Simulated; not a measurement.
Task: LaAlO₃ (cubic perovskite, Pm-3m) is relaxed with the unnamed program at the PBE level (PAW). What lattice parameters of the conventional cell result?

Result: a = 3.812 Å.

Task: Is it a metal or does it have a gap at this level?

Result: A gap of 3.50 eV, indirect.

Measured, for comparison: a (Å) 3.810 [high temperature; as given in Fedwa El-Mellouhi, Edward N. Brothers, Melissa J. Lucero et al., Physical Review B (2013), arXiv:1211.6371] against 3.812. The calculation is for a static lattice.

This is a known high-temperature phase of the composition, computed here at zero pressure and temperature. Symmetry was held in the PBE relaxation. At this level the phase is dynamically unstable (imaginary phonons). Scalar-relativistic: spin–orbit coupling is off unless named, which matters more the heavier the elements.

Potentials: the later of the program's two PAW sets.
